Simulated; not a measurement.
# PH₄+ (singlet): one geometry, many settings at scale of all distances = 1.109

Aim: run PH₄+ (singlet) at one geometry under a spread of methods and options, and see what each costs and gives.

Computed with an electronic-structure code, Gaussian basis. Level: the settings change from run to run.

15 further runs of the same task are left out: 4 for a known fault of the program, 8 that didn't finish, 3 set aside as unsound or not needed.

## 1. The system

The geometry derives from a PBE0/def2-TZVP stationary point (not a proven minimum). All distances are scaled together.

5 atoms, charge 1, spin multiplicity 1.

Atoms are counted from 1 here; the program's logs count them from 0.

Bond lengths: P1–H2 1.553 Å, P1–H3 1.553 Å, P1–H4 1.553 Å, P1–H5 1.553 Å. Angles: H2–P1–H3 109.5°, H2–P1–H4 109.5°, H2–P1–H5 109.5°, H3–P1–H4 109.5°, H3–P1–H5 109.5°, H4–P1–H5 109.5°.

## 2. CCSD(T) on RHF/6-31G*

in.yaml reads:

```yaml
crystal:
  periodic: [false, false, false]
  atoms:
    - {symbol: P, position_ang: [0.000000, 0.000000, 0.000000]}
    - {symbol: H, position_ang: [0.895155, 0.898604, 0.896628]}
    - {symbol: H, position_ang: [-0.899376, -0.894051, 0.896955]}
    - {symbol: H, position_ang: [-0.894212, 0.894983, -0.901178]}
    - {symbol: H, position_ang: [0.898433, -0.899536, -0.892404]}
basis:
  gaussian: {orbitals: "6-31G*"}
total_charge: 1
magnetization: {spin_polarized: false}
correlation: {method: ccsd_t, electrons: outside_noble_gas}
scf: {omitted_lower_state_checks: [cluster_reference]}
output: {forces: true}
```

Run with:

```
$ dft run in.yaml --threads 1 --pin off --events-out ev --progress --plain --max-ram 2393MiB
```

Standard output (excerpt; [...] marks lines left out):

```text
Functional definition: HF
  name "HF"
  cite "Fock, Z. Phys. 61, 126 (1930) doi:10.1007/BF01340294"
  parent pbe
[...]
293 factors; integrals over basis functions are off by at most 7.7e-4 eV
[...]
mean field -9325.72209303 eV, -342.7139657174 hartree, gradient 4.7e-7 eV, S^2 0.000000; 0 other end points of the search recorded, 0 dependent functions left out
5 core orbitals not correlated: weight in the atoms' cores, before any rotation towards them, 1.000 or more for the frozen orbitals, at most 0.000 for the correlated occupied ones
reference -9325.72209303 eV, -342.7139657174 hartree; 4, 4 occupied and 18, 18 virtual orbitals, 293 factors
second order -2.96859398 eV of doubles, -0.00000000 eV of singles
cycle   1  -3.52418572 eV  change   -5.6e-1 eV  update   6.1e-2
[...]
cycle   8  -3.78209714 eV  change   -3.8e-6 eV  update   3.9e-6
perturbative correction -0.08948397 eV, -0.0032884751 hartree
[...]
Total energy: -9329.59367414 eV, -342.8562436989 hartree
Atom 0 at     0.000000     0.000000     0.000000 Å, force    -0.000000     0.000000     0.000007 eV/Å
Atom 1 at     0.895155     0.898604     0.896628 Å, force    -1.477363    -1.483055    -1.479794 eV/Å
Atom 2 at    -0.899376    -0.894051     0.896955 Å, force     1.484329     1.475541    -1.480334 eV/Å
Atom 3 at    -0.894212     0.894983    -0.901178 Å, force     1.475804    -1.477077     1.487301 eV/Å
Atom 4 at     0.898433    -0.899536    -0.892404 Å, force    -1.482771     1.484591     1.472820 eV/Å
Dipole moment:     0.000000    -0.000000     0.000000 e Å
Checks for a lower state left out: cluster_reference
```

It took 0.24 s on 1 thread of Arm Neoverse V2, shared host.

From the report: correlation -3.8716 eV; T1 0.010; largest double amplitude 0.06.

## 3. CCSD(T) on UHF/def2-mTZVP

in.yaml: that of step 2 with these lines changed.

```diff
@@ -9,7 +9,5 @@
 basis:
-  gaussian: {orbitals: "6-31G*"}
+  gaussian: {orbitals: def2-mTZVP}
 total_charge: 1
-magnetization: {spin_polarized: false}
+magnetization: {spin_polarized: true, initial_magnetization: 0}
 correlation: {method: ccsd_t, electrons: outside_noble_gas}
-scf: {omitted_lower_state_checks: [cluster_reference]}
-output: {forces: true}
```

Same command.

Standard output (excerpt; [...] marks lines left out):

```text
Functional definition: HF
  name "HF"
  cite "Fock, Z. Phys. 61, 126 (1930) doi:10.1007/BF01340294"
  parent pbe
[...]
321 factors; integrals over basis functions are off by at most 5.7e-4 eV
[...]
mean field -9326.39420046 eV, -342.7386652099 hartree, gradient 3.9e-6 eV, S^2 0.000000; 0 other end points of the search recorded, 0 dependent functions left out
5 core orbitals not correlated: weight in the atoms' cores, before any rotation towards them, 1.000 or more for the frozen orbitals, at most 0.000 for the correlated occupied ones
reference -9326.39420046 eV, -342.7386652099 hartree; 4, 4 occupied and 25, 25 virtual orbitals, 321 factors
second order -3.00444999 eV of doubles, -0.00000000 eV of singles
cycle   1  -3.54664626 eV  change   -5.4e-1 eV  update   6.3e-2
[...]
cycle   8  -3.82451968 eV  change   -9.0e-6 eV  update   4.8e-6
perturbative correction -0.09964098 eV, -0.0036617385 hartree
Total energy: -9330.31836112 eV, -342.8828754544 hartree
```

Run time: 0.33 s. Hardware: 1 thread of Arm Neoverse V2, shared host.

From the report: ⟨S²⟩ of the determinant 0.000 (pure singlet: 0.00); correlation -3.9242 eV; T1 0.011; largest double amplitude 0.05.

## 4. BCCD on UHF/6-31G

in.yaml: that of step 3 with these lines changed.

```diff
@@ -9,5 +9,5 @@
 basis:
-  gaussian: {orbitals: def2-mTZVP}
+  gaussian: {orbitals: 6-31G}
 total_charge: 1
 magnetization: {spin_polarized: true, initial_magnetization: 0}
-correlation: {method: ccsd_t, electrons: outside_noble_gas}
+correlation: {method: bccd, electrons: outside_noble_gas}
```

Same command.

Standard output (excerpt; [...] marks lines left out):

```text
Functional definition: HF
  name "HF"
  cite "Fock, Z. Phys. 61, 126 (1930) doi:10.1007/BF01340294"
  parent pbe
[...]
268 factors; integrals over basis functions are off by at most 2.7e-4 eV
[...]
mean field -9324.30148472 eV, -342.6617593251 hartree, gradient 1.8e-6 eV, S^2 0.000000; 1 other end points of the search recorded, 0 dependent functions left out
5 core orbitals not correlated: weight in the atoms' cores, before any rotation towards them, 1.000 or more for the frozen orbitals, at most 0.000 for the correlated occupied ones
reference -9324.30148472 eV, -342.6617593251 hartree; 4, 4 occupied and 12, 12 virtual orbitals, 268 factors
second order -2.07390609 eV of doubles, -0.00000000 eV of singles
cycle   1  -2.57520814 eV  change   -5.0e-1 eV  update   6.1e-2
[...]
cycle   8  -2.85180803 eV  change    2.3e-6 eV  update   2.4e-6
Total energy: -9327.15329275 eV, -342.7665613370 hartree
```

Wall time 0.3 s (1 thread of Arm Neoverse V2, shared host).

From the report: ⟨S²⟩ of the determinant 0.000 (pure singlet: 0.00); correlation -2.8518 eV; largest double amplitude 0.07.

## 5. MP2 on RHF/cc-pVDZ

in.yaml: that of step 4 with these lines changed.

```diff
@@ -9,5 +9,5 @@
 basis:
-  gaussian: {orbitals: 6-31G}
+  gaussian: {orbitals: cc-pVDZ}
 total_charge: 1
-magnetization: {spin_polarized: true, initial_magnetization: 0}
-correlation: {method: bccd, electrons: outside_noble_gas}
+magnetization: {spin_polarized: false}
+correlation: {method: mp2, electrons: all}
```

Same command.

Standard output:

```text
Functional definition: HF
  name "HF"
  cite "Fock, Z. Phys. 61, 126 (1930) doi:10.1007/BF01340294"
  parent pbe
  exchange = exact_x
  correlation = 0
368 factors; integrals over basis functions are off by at most 7.4e-4 eV
mean field evaluation 1: about -9325.9760 eV, gradient 1.1e1 eV
mean field evaluation 2: about -9325.9755 eV, gradient 1.1e1 eV
mean field evaluation 4: about -9326.6486 eV, gradient 9.4e-1 eV
mean field evaluation 8: about -9326.6546 eV, gradient 1.1e-4 eV
mean field -9326.65458986 eV, -342.7482343439 hartree, gradient 2.8e-6 eV, S^2 0.000000; 0 other end points of the search recorded, 0 dependent functions left out
reference -9326.65458986 eV, -342.7482343439 hartree; 9, 9 occupied and 29, 29 virtual orbitals, 368 factors
second order -3.84220072 eV of doubles, -0.00000000 eV of singles
Total energy: -9330.49679058 eV, -342.8894326159 hartree
```

It took 0.15 s on 1 thread of Arm Neoverse V2, shared host.

## 6. HF/cc-pVDZ

in.yaml: that of step 5 with these lines changed.

```diff
@@ -12,2 +12,4 @@
 magnetization: {spin_polarized: false}
-correlation: {method: mp2, electrons: all}
+hamiltonian: {xc: hf}
+accuracy: high
+output: {orbitals: {seedname: orbitals}}
```

Same command.

Standard output:

```text
Functional definition: HF
  name "HF"
  cite "Fock, Z. Phys. 61, 126 (1930) doi:10.1007/BF01340294"
  parent pbe
  exchange = exact_x
  correlation = 0
841 factors; integrals over basis functions are off by at most 2.8e-9 eV
mean field evaluation 1: about -9325.9763 eV, gradient 1.1e1 eV
mean field evaluation 2: about -9325.9759 eV, gradient 1.1e1 eV
mean field evaluation 4: about -9326.6485 eV, gradient 9.4e-1 eV
mean field evaluation 8: about -9326.6546 eV, gradient 1.2e-4 eV
mean field -9326.65458863 eV, -342.7482342986 hartree, gradient 8.6e-9 eV, S^2 0.000000; 0 other end points of the search recorded, 0 dependent functions left out
reference -9326.65458863 eV, -342.7482342986 hartree; 9, 9 occupied and 29, 29 virtual orbitals, 841 factors
Total energy: -9326.65458863 eV, -342.7482342986 hartree
```

It took 0.27 s on 1 thread of Arm Neoverse V2, shared host.

## 7. CCSD on UHF/STO-3G

in.yaml: that of step 6 with these lines changed.

```diff
@@ -9,7 +9,5 @@
 basis:
-  gaussian: {orbitals: cc-pVDZ}
+  gaussian: {orbitals: STO-3G, point_charges: [{charge: -1.00, position_ang: [5.896, -0.973, 0.240]}]}
 total_charge: 1
-magnetization: {spin_polarized: false}
-hamiltonian: {xc: hf}
-accuracy: high
-output: {orbitals: {seedname: orbitals}}
+magnetization: {spin_polarized: true, initial_magnetization: 0}
+correlation: {method: ccsd, electrons: valence, diis_vectors: 1}
```

Same command.

Standard output (excerpt; [...] marks lines left out):

```text
Functional definition: HF
  name "HF"
  cite "Fock, Z. Phys. 61, 126 (1930) doi:10.1007/BF01340294"
  parent pbe
[...]
147 factors; integrals over basis functions are off by at most 1.0e-5 eV
[...]
mean field -9226.15869937 eV, -339.0550784870 hartree, gradient 5.1e-7 eV, S^2 0.000000; 0 other end points of the search recorded, 0 dependent functions left out
5 core orbitals not correlated: weight in the atoms' cores, before any rotation towards them, 1.000 or more for the frozen orbitals, at most 0.000 for the correlated occupied ones
reference -9226.15869937 eV, -339.0550784870 hartree; 4, 4 occupied and 4, 4 virtual orbitals, 147 factors
second order -1.67119527 eV of doubles, -0.00000000 eV of singles
cycle   1  -2.22741320 eV  change   -5.6e-1 eV  update   6.7e-2
[...]
cycle  10  -2.57068301 eV  change   -1.7e-6 eV  update   3.2e-6
Total energy: -9228.72938239 eV, -339.1495493452 hartree
```

Wall time 0.09 s (1 thread of Arm Neoverse V2, shared host).

From the report: ⟨S²⟩ of the determinant 0.000 (pure singlet: 0.00); correlation -2.5707 eV; T1 0.003; largest double amplitude 0.10.

## 8. MP2 on RHF/6-31G

in.yaml: that of step 7 with these lines changed.

```diff
@@ -9,5 +9,5 @@
 basis:
-  gaussian: {orbitals: STO-3G, point_charges: [{charge: -1.00, position_ang: [5.896, -0.973, 0.240]}]}
+  gaussian: {orbitals: 6-31G}
 total_charge: 1
-magnetization: {spin_polarized: true, initial_magnetization: 0}
-correlation: {method: ccsd, electrons: valence, diis_vectors: 1}
+magnetization: {spin_polarized: false}
+correlation: {method: mp2, electrons: outside_noble_gas}
```

The command is unchanged.

Standard output:

```text
Functional definition: HF
  name "HF"
  cite "Fock, Z. Phys. 61, 126 (1930) doi:10.1007/BF01340294"
  parent pbe
  exchange = exact_x
  correlation = 0
268 factors; integrals over basis functions are off by at most 2.7e-4 eV
mean field evaluation 1: about -9323.9361 eV, gradient 9.2e0 eV
mean field evaluation 2: about -9323.9354 eV, gradient 9.2e0 eV
mean field evaluation 4: about -9324.2998 eV, gradient 5.1e-1 eV
mean field evaluation 8: about -9324.3015 eV, gradient 2.0e-6 eV
mean field -9324.30148472 eV, -342.6617593251 hartree, gradient 2.5e-6 eV, S^2 0.000000; 0 other end points of the search recorded, 0 dependent functions left out
5 core orbitals not correlated: weight in the atoms' cores, before any rotation towards them, 1.000 or more for the frozen orbitals, at most 0.000 for the correlated occupied ones
reference -9324.30148472 eV, -342.6617593251 hartree; 4, 4 occupied and 12, 12 virtual orbitals, 268 factors
second order -2.07390609 eV of doubles, -0.00000000 eV of singles
Total energy: -9326.37539082 eV, -342.7379739682 hartree
```

Run time: 0.09 s. Hardware: 1 thread of Arm Neoverse V2, shared host.

## 9. CCSDT(Q)/B on RHF/6-31G

in.yaml: that of step 8 with these lines changed.

```diff
@@ -9,5 +9,6 @@
 basis:
-  gaussian: {orbitals: 6-31G}
+  gaussian: {orbitals: 6-31G, fitting: {mean_field: def2-universal-jkfit}, point_charges: [{charge: -1.00, position_ang: [4.343, 0.050, -0.174]}]}
 total_charge: 1
 magnetization: {spin_polarized: false}
-correlation: {method: mp2, electrons: outside_noble_gas}
+correlation: {method: ccsdt_q_b, electrons: outside_noble_gas}
+scf: {lower_state_search: off}
```

Same command.

Standard output (excerpt; [...] marks lines left out):

```text
Functional definition: HF
  name "HF"
  cite "Fock, Z. Phys. 61, 126 (1930) doi:10.1007/BF01340294"
  parent pbe
[...]
200 factors; integrals over basis functions are off by at most 1.2e-1 eV
[...]
mean field -9327.65715911 eV, -342.7850780842 hartree, gradient 1.1e-6 eV, S^2 0.000000; 0 other end points of the search recorded, 0 dependent functions left out
5 core orbitals not correlated: weight in the atoms' cores, before any rotation towards them, 1.000 or more for the frozen orbitals, at most 0.000 for the correlated occupied ones
reference -9327.65715911 eV, -342.7850780842 hartree; 4, 4 occupied and 12, 12 virtual orbitals, 200 factors
second order -2.06807284 eV of doubles, -0.00000000 eV of singles
cycle   1  -2.56890159 eV  change   -5.0e-1 eV  update   6.3e-2
[...]
cycle  10  -2.88841432 eV  change   -9.7e-7 eV  update   6.0e-7
perturbative correction -0.00201966 eV, -0.0000742211 hartree
Total energy: -9330.54759309 eV, -342.8912995738 hartree
Checks for a lower state left out: stability, starts, cluster_reference, orbital_swaps, neighbouring_geometries, increment
```

It took 0.18 s on 1 thread of Arm Neoverse V2, shared host.

From the report: correlation -2.8904 eV; T1 0.006; largest double amplitude 0.07.

## 10. BCCD(T)/6-31G

in.yaml reads:

```yaml
crystal:
  periodic: [false, false, false]
  atoms:
    - {symbol: P, position_ang: [0.000000, 0.000000, 0.000000]}
    - {symbol: H, position_ang: [0.895155, 0.898604, 0.896628]}
    - {symbol: H, position_ang: [-0.899376, -0.894051, 0.896955]}
    - {symbol: H, position_ang: [-0.894212, 0.894983, -0.901178]}
    - {symbol: H, position_ang: [0.898433, -0.899536, -0.892404]}
basis:
  gaussian: {orbitals: 6-31G}
total_charge: 1
magnetization: {spin_polarized: true, initial_magnetization: 0}
hamiltonian: {xc: {name: B3LYP}}
correlation: {method: bccd_t, electrons: outside_noble_gas}
scf: {lower_state_search: light}
```

Launched as before.

Standard output (excerpt; [...] marks lines left out):

```text
Functional definition: B3LYP
  name "B3LYP"
  cite "Stephens, Devlin, Chabalowski & Frisch, J. Phys. Chem. 98, 11623 (1994) doi:10.1021/j100096a001"
  cite "Becke, Phys. Rev. A 38, 3098 (1988) doi:10.1103/PhysRevA.38.3098"
  cite "Lee, Yang & Parr, Phys. Rev. B 37, 785 (1988) doi:10.1103/PhysRevB.37.785"
  cite "Vosko, Wilk & Nusair, Can. J. Phys. 58, 1200 (1980) doi:10.1139/p80-159"
[...]
268 factors; integrals over basis functions are off by at most 2.7e-4 eV
[...]
mean field -9343.86680833 eV, -343.3807717056 hartree, gradient 2.1e-7 eV, S^2 0.000000; 0 other end points of the search recorded, 0 dependent functions left out
5 core orbitals not correlated: weight in the atoms' cores, before any rotation towards them, 1.000 or more for the frozen orbitals, at most 0.000 for the correlated occupied ones
reference -9324.15616680 eV, -342.6564189899 hartree; 4, 4 occupied and 12, 12 virtual orbitals, 268 factors
second order -2.11585671 eV of doubles, -0.08942821 eV of singles
cycle   1  -2.68581827 eV  change   -4.9e-1 eV  update   5.9e-2
[...]
cycle   8  -2.95163135 eV  change   -3.2e-6 eV  update   2.9e-6
perturbative correction -0.03049793 eV, -0.0011207783 hartree
Total energy: -9327.13829608 eV, -342.7660102195 hartree
```

It took 0.78 s on 1 thread of Arm Neoverse V2, shared host.

From the report: ⟨S²⟩ of the determinant 0.000 (pure singlet: 0.00); correlation -2.9821 eV; largest double amplitude 0.07.

## 11. The runs in one table

Where basis and cores are those of an earlier FCI/6-31G run (-9327.1952 eV), and the state is the same kind, the miss against it is given.

```
                                          level         correlated  functions  energy (eV)  from FCI (meV)    time
                          CCSD(T) on RHF/6-31G*  outside noble gas         27   -9329.5937                  0.24 s
                      CCSD(T) on UHF/def2-mTZVP  outside noble gas         34   -9330.3184                  0.33 s
                              BCCD on UHF/6-31G  outside noble gas         21   -9327.1533            41.9   0.3 s
                             MP2 on RHF/cc-pVDZ                all         38   -9330.4968                  0.15 s
                                     HF/cc-pVDZ                            38   -9326.6546                  0.27 s
     CCSD on UHF/STO-3G (beside a point charge)            valence         13   -9228.7294                  0.09 s
                               MP2 on RHF/6-31G  outside noble gas         21   -9326.3754           819.8  0.09 s
CCSDT(Q)/B on RHF/6-31G (beside a point charge)  outside noble gas         21   -9330.5476                  0.18 s
              BCCD(T)/6-31G (on B3LYP orbitals)  outside noble gas         21   -9327.1383            56.9  0.78 s
```

## 12. Results

```
quantity                                               value
    runs                                                   9
quickest  CCSD on UHF/STO-3G (beside a point charge), 0.09 s
 slowest           BCCD(T)/6-31G (on B3LYP orbitals), 0.78 s
```

**Reading.** Total energies in different bases, with other cores or another treatment of relativity can't be set against each other. BCCD(T)/6-31G (on B3LYP orbitals) took 9 times as long as CCSD on UHF/STO-3G (beside a point charge); the jobs differ in more than the method. Among the correlated runs with a miss given, it spans +42 to +820 meV. Cores frozen from Kohn-Sham orbitals shift the total energy.
